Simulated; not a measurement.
# Energy ranking of KSe3 structures

These are results of DFT PBE, scalar-relativistic, plane waves, PAW, not measurements. All cells share a 420 eV cutoff and Γ-centred k meshes spaced at most 0.3 Å⁻¹ (0.19 for metals, 2π included).

Temperature and zero-point effects are left out. Only the structures computed here compete, so a lower one can exist. For metals, differences of a few meV/atom aren't resolved. No run is spin-polarised.

```csv
#,started from,space group,atoms,V (Å³/atom),ΔE (meV/atom),gap on mesh (eV)
1,Cu3Au (L1_2) type,Pm-3m (No. 221),4,23.6,0,0.00
2,TiAl3 (D0_22) type,I4/mmm (No. 139),4,24.1,49,0.00
3,anti-Na3As type,P6_3/mmc (No. 194),8,33.7,77,0.00
4,BiF3 (D0_3) type,Fm-3m (No. 225),4,24.9,181,0.00
```

The lowest structure: Space group Pm-3m (No. 221), cubic, a = 4.556 Å. K is coordinated by 12 Se at 3.22 Å; Se has 4 K at 3.22 Å and 8 Se at 3.22 Å. Its energy against the elements is -0.04 eV/atom. Formation energies are uncorrected and refer to the lowest elemental structures computed at the same level.

```cif
data_structure
_symmetry_space_group_name_H-M 'Pm-3m'
_symmetry_Int_Tables_number 221
_cell_length_a 4.5562
_cell_length_b 4.5562
_cell_length_c 4.5562
_cell_angle_alpha 90.000
_cell_angle_beta 90.000
_cell_angle_gamma 90.000
_cell_volume 94.58
loop_
_atom_site_label
_atom_site_type_symbol
_atom_site_symmetry_multiplicity
_atom_site_Wyckoff_symbol
_atom_site_fract_x
_atom_site_fract_y
_atom_site_fract_z
_atom_site_occupancy
K1 K 1 a 0.00000 0.00000 0.00000 1
Se1 Se 3 c 0.00000 0.50000 0.50000 1
```

The second: Space group I4/mmm (No. 139), tetragonal, a = 4.302 Å, c = 10.433 Å. K has 4 Se at 3.04 Å and 8 Se at 3.38 Å; Se on Wyckoff site b (1 atom of the primitive cell) is coordinated by 4 K at 3.04 Å and 8 Se at 3.38 Å; around Se on Wyckoff site d (2 atoms of the primitive cell) lie 4 Se at 3.04 Å, 4 K at 3.38 Å and 4 Se at 3.38 Å.

Timing: 8 of the runs behind this needed 4.4 s to 6.4 min of wall time each (median 37 s), on one thread of Arm Neoverse V1 or Arm Neoverse V2 (where recorded). Launch command of the longest: `dft run input.yaml --threads 1 --pin off --max-ram 2560MiB --backend cpu --events-out ev --progress --plain --runs-dir out`. Some hosts were shared, so the times are rough. The program was a development build.
